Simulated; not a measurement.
# NH₃O (triplet): correlated methods under varied settings at distance N1–H4 along a hydrogen transfer = 1.201 Å

What do other methods and options give for NH₃O (triplet) at this geometry, and how long do they take?

The runs use an electronic-structure code, Gaussian basis; the settings change from run to run.

7 further runs of the same task are left out: 5 that didn't finish, 2 set aside as unsound or not needed.

## 1. What is computed

The geometry derives from fragments relaxed apart (PBE0/def2-TZVP) and kept rigid, so it is no stationary point. A hydrogen atom is moved between rigid fragments.

5 atoms, charge 0, spin multiplicity 3.

Atoms are counted from 1 here; the program's logs count them from 0.

Bond lengths: N1–H2 1.012 Å, N1–H3 1.012 Å, N1–H4 1.201 Å, H4–O5 1.066 Å. Angles: H2–N1–H3 107.1°, H2–N1–H4 107.1°, H3–N1–H4 107.1°, N1–H4–O5 180.0°.

## 2. MP2 on UHF/cc-pVDZ

in.yaml reads:

```yaml
crystal:
  periodic: [false, false, false]
  atoms:
    - {symbol: N, position_ang: [-1.116621, -0.017258, -0.026862]}
    - {symbol: H, position_ang: [-1.413901, 0.950575, -0.026861]}
    - {symbol: H, position_ang: [-1.413900, -0.419557, 0.853398]}
    - {symbol: H, position_ang: [0.084379, -0.017258, -0.026862]}
    - {symbol: O, position_ang: [1.150379, -0.017257, -0.026862]}
basis:
  gaussian: {orbitals: cc-pVDZ, fitting: {mean_field: def2-universal-jkfit}}
magnetization: {spin_polarized: true, initial_magnetization: 2}
correlation: {method: mp2, electrons: outside_noble_gas}
accuracy: high
```

Launch:

```bash
> dft run in.yaml --threads 1 --pin off --events-out ev --progress --plain --max-ram 2393MiB
```

The program printed:

```text
Functional definition: HF
  name "HF"
  cite "Fock, Z. Phys. 61, 126 (1930) doi:10.1007/BF01340294"
  parent pbe
  exchange = exact_x
  correlation = 0
208 factors; integrals over basis functions are off by at most 1.9e-1 eV
mean field evaluation 1: about -3559.6847 eV, gradient 1.7e1 eV
mean field evaluation 2: about -3561.7711 eV, gradient 9.3e0 eV
mean field evaluation 4: about -3562.5174 eV, gradient 1.8e0 eV
mean field evaluation 8: about -3562.6324 eV, gradient 1.1e-1 eV
mean field evaluation 16: about -3562.5708 eV, gradient 8.0e-1 eV
mean field evaluation 32: about -3562.5937 eV, gradient 1.2e-2 eV
mean field evaluation 64: about -3561.9713 eV, gradient 9.7e0 eV
mean field evaluation 96: about -3562.6329 eV, gradient 5.3e-2 eV
mean field -3562.63318033 eV, -130.9243545375 hartree, gradient 2.1e-8 eV, S^2 2.033526; 12 other end points of the search recorded, 0 dependent functions left out
2 core orbitals not correlated: weight in the atoms' cores, before any rotation towards them, 1.000 or more for the frozen orbitals, at most 0.000 for the correlated occupied ones
reference -3562.63318033 eV, -130.9243545375 hartree; 8, 6 occupied and 33, 35 virtual orbitals, 208 factors
second order -8.48139746 eV of doubles, -0.00000000 eV of singles
Total energy: -3571.11457779 eV, -131.2360401452 hartree
```

It took 0.84 s on 1 thread of Arm Neoverse V2, shared host.

From the report: ⟨S²⟩ of the determinant 2.034 (pure triplet: 2.00).

## 3. HF/cc-pVDZ

in.yaml, as its differences from that of step 2:

```diff
@@ -9,5 +9,5 @@
 basis:
-  gaussian: {orbitals: cc-pVDZ, fitting: {mean_field: def2-universal-jkfit}}
-magnetization: {spin_polarized: true, initial_magnetization: 2}
-correlation: {method: mp2, electrons: outside_noble_gas}
-accuracy: high
+  gaussian: {orbitals: cc-pVDZ}
+magnetization: {spin_polarized: false, initial_magnetization: 2}
+hamiltonian: {xc: hf}
+output: {orbitals: {seedname: orbitals}}
```

Same command.

The program printed, cut to the lines that bear on the results:

```text
Functional definition: HF
  name "HF"
  cite "Fock, Z. Phys. 61, 126 (1930) doi:10.1007/BF01340294"
  parent pbe
[...]
393 factors; integrals over basis functions are off by at most 1.3e-3 eV
[...]
mean field -3562.25491147 eV, -130.9104534135 hartree, gradient 8.8e-6 eV, S^2 2.000000; 5 other end points of the search recorded, 0 dependent functions left out
reference -3562.25491147 eV, -130.9104534135 hartree; 10, 8 occupied and 33, 35 virtual orbitals, 393 factors
Total energy: -3562.25491147 eV, -130.9104534135 hartree
```

Run time: 0.7 s. Hardware: 1 thread of Arm Neoverse V2, shared host.

## 4. HF/cc-pVDZ

in.yaml, as its differences from that of step 3:

```diff
@@ -9,5 +9,5 @@
 basis:
-  gaussian: {orbitals: cc-pVDZ}
-magnetization: {spin_polarized: false, initial_magnetization: 2}
+  gaussian: {orbitals: cc-pVDZ, point_charges: [{charge: 1.00, position_ang: [3.697, 0.065, 0.336]}]}
+magnetization: {spin_polarized: true, initial_magnetization: 2}
 hamiltonian: {xc: hf}
-output: {orbitals: {seedname: orbitals}}
+output: {forces: true, orbitals: {seedname: orbitals}}
```

The command is unchanged.

The program printed, cut to the lines that bear on the results:

```text
Functional definition: HF
  name "HF"
  cite "Fock, Z. Phys. 61, 126 (1930) doi:10.1007/BF01340294"
  parent pbe
[...]
393 factors; integrals over basis functions are off by at most 1.3e-3 eV
[...]
mean field -3563.74648894 eV, -130.9652678744 hartree, gradient 7.2e-9 eV, S^2 2.016786; 2 other end points of the search recorded, 0 dependent functions left out
[...]
reference -3563.74648894 eV, -130.9652678744 hartree; 10, 8 occupied and 33, 35 virtual orbitals, 393 factors
Total energy: -3563.74648894 eV, -130.9652678744 hartree
Atom 0 at    -1.116621    -0.017258    -0.026862 Å, force    -3.187277     0.344039     0.693697 eV/Å
Atom 1 at    -1.413901     0.950575    -0.026861 Å, force    -0.462180     0.069190    -0.086983 eV/Å
Atom 2 at    -1.413900    -0.419557     0.853398 Å, force    -0.493971    -0.087523     0.016440 eV/Å
Atom 3 at     0.084379    -0.017258    -0.026862 Å, force     2.710349    -0.580519    -1.054729 eV/Å
Atom 4 at     1.150379    -0.017257    -0.026862 Å, force     2.314016     0.336083     0.622848 eV/Å
Dipole moment:    -1.089642     0.176932     0.266201 e Å
```

It took 0.91 s on 1 thread of Arm Neoverse V2, shared host.

From the report: ⟨S²⟩ of the determinant 2.017 (pure triplet: 2.00).

## 5. MP2 on ROHF/cc-pVDZ

in.yaml reads:

```yaml
crystal:
  periodic: [false, false, false]
  atoms:
    - {symbol: N, position_ang: [-1.116621, -0.017258, -0.026862]}
    - {symbol: H, position_ang: [-1.413901, 0.950575, -0.026861]}
    - {symbol: H, position_ang: [-1.413900, -0.419557, 0.853398]}
    - {symbol: H, position_ang: [0.084379, -0.017258, -0.026862]}
    - {symbol: O, position_ang: [1.150379, -0.017257, -0.026862]}
basis:
  gaussian: {orbitals: cc-pVDZ}
magnetization: {spin_polarized: false, initial_magnetization: 2}
correlation: {method: mp2, electrons: outside_noble_gas}
accuracy: high
output: {forces: true}
```

Launched as before.

The program printed, cut to the lines that bear on the results:

```text
Functional definition: HF
  name "HF"
  cite "Fock, Z. Phys. 61, 126 (1930) doi:10.1007/BF01340294"
  parent pbe
[...]
895 factors; integrals over basis functions are off by at most 3.1e-9 eV
[...]
mean field -3562.25494851 eV, -130.9104547746 hartree, gradient 2.7e-8 eV, S^2 2.000000; 11 other end points of the search recorded, 0 dependent functions left out
[...]
2 core orbitals not correlated: weight in the atoms' cores, before any rotation towards them, 1.000 or more for the frozen orbitals, at most 0.000 for the correlated occupied ones
reference -3562.25494851 eV, -130.9104547746 hartree; 8, 6 occupied and 33, 35 virtual orbitals, 895 factors
second order -8.62908930 eV of doubles, -0.20180374 eV of singles
[...]
Total energy: -3571.08584155 eV, -131.2349841079 hartree
Atom 0 at    -1.116621    -0.017258    -0.026862 Å, force    -1.607228    -0.927925    -1.444323 eV/Å
Atom 1 at    -1.413901     0.950575    -0.026861 Å, force     0.130190     0.789621     0.377152 eV/Å
Atom 2 at    -1.413900    -0.419557     0.853398 Å, force     0.130191     0.014804     0.874943 eV/Å
Atom 3 at     0.084379    -0.017258    -0.026862 Å, force    -0.302906    -0.030764    -0.047885 eV/Å
Atom 4 at     1.150379    -0.017257    -0.026862 Å, force     1.649753     0.154264     0.240112 eV/Å
Dipole moment:    -0.405822     0.188214     0.292958 e Å
```

Wall time 2.9 s (1 thread of Arm Neoverse V2, shared host).

## 6. CCSD on UHF/cc-pVDZ

in.yaml, as its differences from that of step 5:

```diff
@@ -10,5 +10,3 @@
   gaussian: {orbitals: cc-pVDZ}
-magnetization: {spin_polarized: false, initial_magnetization: 2}
-correlation: {method: mp2, electrons: outside_noble_gas}
-accuracy: high
-output: {forces: true}
+magnetization: {spin_polarized: true, initial_magnetization: 2}
+correlation: {method: ccsd, electrons: outside_noble_gas}
```

Launched as before.

The program printed, cut to the lines that bear on the results:

```text
Functional definition: HF
  name "HF"
  cite "Fock, Z. Phys. 61, 126 (1930) doi:10.1007/BF01340294"
  parent pbe
[...]
393 factors; integrals over basis functions are off by at most 1.3e-3 eV
[...]
mean field -3562.63457077 eV, -130.9244056353 hartree, gradient 5.2e-6 eV, S^2 2.033530; 16 other end points of the search recorded, 0 dependent functions left out
determinant -3562.63457077 eV, -130.9244056353 hartree, with singles and doubles -3571.99454675 eV, -131.2683784083 hartree
determinant -3562.59507006 eV, -130.9229540110 hartree, with singles and doubles -3571.94384469 eV, -131.2665151420 hartree
determinant -3560.95597623 eV, -130.8627184238 hartree, with singles and doubles -3570.06597120 eV, -131.1975045640 hartree
determinant -3560.56803238 eV, -130.8484617502 hartree, with singles and doubles -3570.03166530 eV, -131.1962438455 hartree
determinant -3560.52868225 eV, -130.8470156596 hartree, with singles and doubles -3569.88153051 eV, -131.1907264936 hartree
determinant -3560.02788255 eV, -130.8286116103 hartree, with singles and doubles -3569.13850776 eV, -131.1634209111 hartree
determinant -3562.63457077 eV, -130.9244056353 hartree, with singles and doubles -3571.99759124 eV, -131.2684902913 hartree
determinant -3562.59507006 eV, -130.9229540110 hartree, with singles and doubles -3571.94556999 eV, -131.2665785453 hartree
2 core orbitals not correlated: weight in the atoms' cores, before any rotation towards them, 1.000 or more for the frozen orbitals, at most 0.000 for the correlated occupied ones
reference -3562.63457077 eV, -130.9244056353 hartree; 8, 6 occupied and 33, 35 virtual orbitals, 393 factors
second order -8.48269410 eV of doubles, -0.00000000 eV of singles
cycle   1  -9.36301915 eV  change    1.3e-6 eV  update   1.7e-6
Total energy: -3571.99758992 eV, -131.2684902426 hartree
```

It took 5.5 s on 1 thread of Arm Neoverse V2, shared host.

From the report: ⟨S²⟩ of the determinant 2.034 (pure triplet: 2.00); correlation -9.3630 eV; T1 0.020; largest double amplitude 0.04.

## 7. CASSCF(6,6)/def2-SVP

in.yaml, as its differences from that of step 6:

```diff
@@ -9,4 +9,4 @@
 basis:
-  gaussian: {orbitals: cc-pVDZ}
-magnetization: {spin_polarized: true, initial_magnetization: 2}
-correlation: {method: ccsd, electrons: outside_noble_gas}
+  gaussian: {orbitals: def2-SVP}
+magnetization: {spin_polarized: false, initial_magnetization: 2}
+correlation: {active_space: {window: {electrons: 6, orbitals: 6}}}
```

The command is unchanged.

The program printed, cut to the lines that bear on the results:

```text
Functional definition: HF
  name "HF"
  cite "Fock, Z. Phys. 61, 126 (1930) doi:10.1007/BF01340294"
  parent pbe
[...]
428 factors; integrals over basis functions are off by at most 1.4e-3 eV
[...]
mean field -3559.01774346 eV, -130.7914896835 hartree, gradient 2.1e-6 eV, S^2 2.000000; 11 other end points of the search recorded, 0 dependent functions left out
reference -3559.01774346 eV, -130.7914896835 hartree; 10, 8 occupied and 33, 35 virtual orbitals, 428 factors
state -3560.44484640 eV, -130.8439347489 hartree
[...]
Total energy: -3560.44484640 eV, -130.8439347489 hartree
```

Wall time 4.4 s (1 thread of Arm Neoverse V2, shared host).

From the report: 400 determinants; active occupations 1.99, 1.97, 1.00, 1.00, 0.03, 0.01.

## 8. BCCD on ROHF/6-31G*

in.yaml, as its differences from that of step 7:

```diff
@@ -9,4 +9,5 @@
 basis:
-  gaussian: {orbitals: def2-SVP}
+  gaussian: {orbitals: "6-31G*"}
 magnetization: {spin_polarized: false, initial_magnetization: 2}
-correlation: {active_space: {window: {electrons: 6, orbitals: 6}}}
+correlation: {method: bccd, electrons: outside_noble_gas}
+output: {forces: true}
```

The command is unchanged.

The program printed, cut to the lines that bear on the results:

```text
Functional definition: HF
  name "HF"
  cite "Fock, Z. Phys. 61, 126 (1930) doi:10.1007/BF01340294"
  parent pbe
[...]
358 factors; integrals over basis functions are off by at most 7.1e-4 eV
[...]
mean field -3561.61660622 eV, -130.8869961281 hartree, gradient 8.2e-7 eV, S^2 2.000000; 14 other end points of the search recorded, 0 dependent functions left out
[...]
determinant -3561.61660622 eV, -130.8869961281 hartree, with singles and doubles -3570.70175367 eV, -131.2208691388 hartree
determinant -3561.58619212 eV, -130.8858784306 hartree, with singles and doubles -3570.65344953 eV, -131.2190939944 hartree
determinant -3559.63970758 eV, -130.8143464432 hartree, with singles and doubles -3568.74099723 eV, -131.1488126688 hartree
determinant -3559.62628952 eV, -130.8138533385 hartree, with singles and doubles -3568.62602730 eV, -131.1445876018 hartree
[...]
reference -3561.61660622 eV, -130.8869961281 hartree; 8, 6 occupied and 26, 28 virtual orbitals, 358 factors
second order -8.03298679 eV of doubles, -0.20328126 eV of singles
cycle   1  -9.09316273 eV  change    6.3e-3 eV  update   2.4e-2
[...]
cycle  24  -9.08663094 eV  change    3.9e-8 eV  update   1.3e-8
[...]
the multipliers restart with 30 DIIS vectors
Total energy: -3570.70323716 eV, -131.2209236560 hartree
Atom 0 at    -1.116621    -0.017258    -0.026862 Å, force    -2.130361    -0.485116    -0.755086 eV/Å
Atom 1 at    -1.413901     0.950575    -0.026861 Å, force    -0.089077     0.677500     0.147800 eV/Å
Atom 2 at    -1.413900    -0.419557     0.853398 Å, force    -0.089076    -0.147190     0.677632 eV/Å
Atom 3 at     0.084379    -0.017258    -0.026862 Å, force     0.101334    -0.196745    -0.306235 eV/Å
Atom 4 at     1.150379    -0.017257    -0.026862 Å, force     2.207180     0.151552     0.235890 eV/Å
Dipole moment:    -0.521491     0.205646     0.320090 e Å
```

It took 25 s on 1 thread of Arm Neoverse V2, shared host.

From the report: correlation -9.0866 eV; largest double amplitude 0.04.

## 9. CCSD(T)/def2-mTZVP

in.yaml, as its differences from that of step 8:

```diff
@@ -9,5 +9,6 @@
 basis:
-  gaussian: {orbitals: "6-31G*"}
+  gaussian: {orbitals: def2-mTZVP}
 magnetization: {spin_polarized: false, initial_magnetization: 2}
-correlation: {method: bccd, electrons: outside_noble_gas}
+hamiltonian: {xc: {name: r2SCAN}}
+correlation: {method: ccsd_t, electrons: all}
 output: {forces: true}
```

Same command.

The program printed, cut to the lines that bear on the results:

```text
Functional definition: r2SCAN
  name "r2SCAN"
  cite "Furness, Kaplan, Ning, Perdew & Sun, J. Phys. Chem. Lett. 11, 8208 (2020) doi:10.1021/acs.jpclett.0c02405"
  cite "Furness, Kaplan, Ning, Perdew & Sun, J. Phys. Chem. Lett. 11, 9248 (2020) doi:10.1021/acs.jpclett.0c03077"
  parent r2scan
[...]
474 factors; integrals over basis functions are off by at most 9.7e-4 eV
[...]
mean field -3580.39732564 eV, -131.5771748368 hartree, gradient 1.4e-6 eV, S^2 2.000000; 7 other end points of the search recorded, 0 dependent functions left out
[...]
reference -3562.59265870 eV, -130.9228653951 hartree; 10, 8 occupied and 42, 44 virtual orbitals, 474 factors
second order -10.49801014 eV of doubles, -0.60263748 eV of singles
cycle   1  -10.93903423 eV  change    1.7e-1 eV  update   8.4e-2
[...]
cycle  22  -11.33720450 eV  change    1.1e-9 eV  update   2.8e-8
perturbative correction -0.30506645 eV, -0.0112109853 hartree
[...]
the multipliers restart with 30 DIIS vectors
Total energy: -3574.23492964 eV, -131.3507109609 hartree
Atom 0 at    -1.116621    -0.017258    -0.026862 Å, force    -2.142550    -0.445624    -0.693617 eV/Å
Atom 1 at    -1.413901     0.950575    -0.026861 Å, force    -0.080942     0.706519     0.066135 eV/Å
Atom 2 at    -1.413900    -0.419557     0.853398 Å, force    -0.080941    -0.233528     0.670080 eV/Å
Atom 3 at     0.084379    -0.017258    -0.026862 Å, force    -0.061878    -0.147164    -0.229063 eV/Å
Atom 4 at     1.150379    -0.017257    -0.026862 Å, force     2.366311     0.119798     0.186465 eV/Å
Dipole moment:    -0.539633     0.194123     0.302156 e Å
```

Run time: 99 s. Hardware: 1 thread of Arm Neoverse V2, shared host; peak memory 0.35 GiB.

From the report: correlation -11.6423 eV; T1 0.020; largest double amplitude 0.04. The orbitals are Kohn-Sham ones, so correlation energy and T1 don't compare with those on Hartree-Fock orbitals.

## 10. All runs side by side

Where basis and cores are those of an earlier UCCSDT(Q)/cc-pVDZ run (-3572.2211 eV), and the state is the same kind, the miss against it is given.

```
                                  level         correlated  functions  energy (eV)  from UCCSDT(Q) (meV)    time
                     MP2 on UHF/cc-pVDZ  outside noble gas         43   -3571.1146                1106.5  0.84 s
                             HF/cc-pVDZ                            43   -3562.2549                9966.2   0.7 s
     HF/cc-pVDZ (beside a point charge)                            43   -3563.7465                        0.91 s
                    MP2 on ROHF/cc-pVDZ  outside noble gas         43   -3571.0858                1135.3   2.9 s
                    CCSD on UHF/cc-pVDZ  outside noble gas         43   -3571.9976                 223.5   5.5 s
                   CASSCF(6,6)/def2-SVP                            43   -3560.4448                         4.4 s
                    BCCD on ROHF/6-31G*  outside noble gas         36   -3570.7032                          25 s
CCSD(T)/def2-mTZVP (on r2SCAN orbitals)                all         52   -3574.2349                          99 s
```

## 11. Results

| quantity | value |
| --- | --- |
| runs | 8 |
| quickest | HF/cc-pVDZ, 0.7 s |
| slowest | CCSD(T)/def2-mTZVP (on r2SCAN orbitals), 99 s |

What this shows: Total energies in different bases, with other cores or another treatment of relativity can't be set against each other. CCSD(T)/def2-mTZVP (on r2SCAN orbitals) took 142 times as long as HF/cc-pVDZ; the jobs differ in more than the method. Among the correlated runs with a miss given, it spans +224 to +1135 meV. Hartree-Fock, CASSCF and CASCI lack dynamic correlation by design.
